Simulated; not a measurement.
System: 2H MoS₂. Method: LDA (PAW).

Numerical settings: plane-wave cutoff 520 eV, 12×12×4 k mesh (along the axes of the cell as run), no spin polarisation, scalar-relativistic PAW data made under PBE.

Computed at the level's own relaxed cell.

```xyz
6
Lattice="3.1222 0.0000 0.0000 -1.5611 2.7039 0.0000 0.0000 0.0000 12.0771" Properties=species:S:1:pos:R:3 pbc="T T T"
Mo     1.5611     0.9013     9.0578
Mo     0.0000     1.8026     3.0193
S      1.5611     0.9013     4.5735
S      0.0000     1.8026    10.6120
S      0.0000     1.8026     7.5037
S      1.5611     0.9013     1.4651
```

**Question.** Give the elastic tensor (Voigt notation, GPa, ions relaxed, in the Cartesian axes of the cell as printed).

**Answer.** 
```
  242.9    59.2    11.3     0.0     0.0     0.0
   59.2   242.9    11.3     0.0     0.0     0.0
   11.3    11.3    52.6     0.0     0.0     0.0
    0.0     0.0     0.0    20.4     0.0     0.0
    0.0     0.0     0.0     0.0    20.4     0.0
    0.0     0.0     0.0     0.0     0.0    91.9
```

Measured, for comparison: elastic constant C11 238 GPa, elastic constant C44 19 GPa, elastic constant C33 52 GPa (temperature not stated, not corrected to a static lattice; as tabulated in Guerrero et al. (2021), arXiv:2010.02198). Computed less measured: elastic constant C11 +2.1 %, elastic constant C44 +7 %, elastic constant C33 +1 %. LDA does not describe the van der Waals forces between the layers, and its overbinding stands in for them, so the closeness of C33 and C44 owes something to a cancellation of errors. A static lattice is as a rule a little smaller and stiffer than an uncorrected measurement, which can account for part of this in the elastic constant C11, elastic constant C33.

Static lattice: no zero-point or thermal effects.

The program is a code for electronic structure.
